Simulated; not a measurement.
Simulated powder pattern, Cu Kα, λ = 1.54184 Å (kinematic, ideal powder, no thermal factors, no anomalous dispersion; the 30 strongest lines at most, above 1 %, up to 2θ = 90°):

```tsv
2θ (°)	I/Imax (%)
15.69	61
25.08	57
31.69	32
34.39	100
37.45	10
39.47	7.0
41.35	3.2
48.35	15
49.14	16
51.48	3.1
53.02	37
54.58	36
55.52	11
58.07	2.8
61.84	7.4
63.28	13
64.12	2.7
65.35	6.9
67.80	5.4
68.90	3.1
69.72	3.0
70.24	2.4
70.26	5.5
76.66	7.5
78.06	9.2
79.10	1.8
85.43	3.2
86.09	2.9
89.10	11
89.85	2.3
```

The pattern belongs to a structure relaxed with PBE (plane waves, PAW).

Question: Pick the material that matches.
A) P, black phosphorus
B) Cr, bcc (W type)
C) Eu, bcc (W type)
D) Pt, fcc (Cu type)

Answer: A, P, black phosphorus

Question: Give the lattice parameters.

Answer: a = 3.311 Å, b = 11.294 Å, c = 4.566 Å.

Space group Cmce (black phosphorus). The cell was relaxed with PBE under the symmetry of its start. The volume lies 12 % above the measured one (temperature not stated; as given in S. Appalakondaiah, G. Vaitheeswaran, S. Lebègue et al., Physical Review B (2012), arXiv:1211.3512). A crystal of weakly bound layers computed without a dispersion correction: the cell and the soft elastic constants depend strongly on that.

Potentials: the later of the program's two PAW sets.
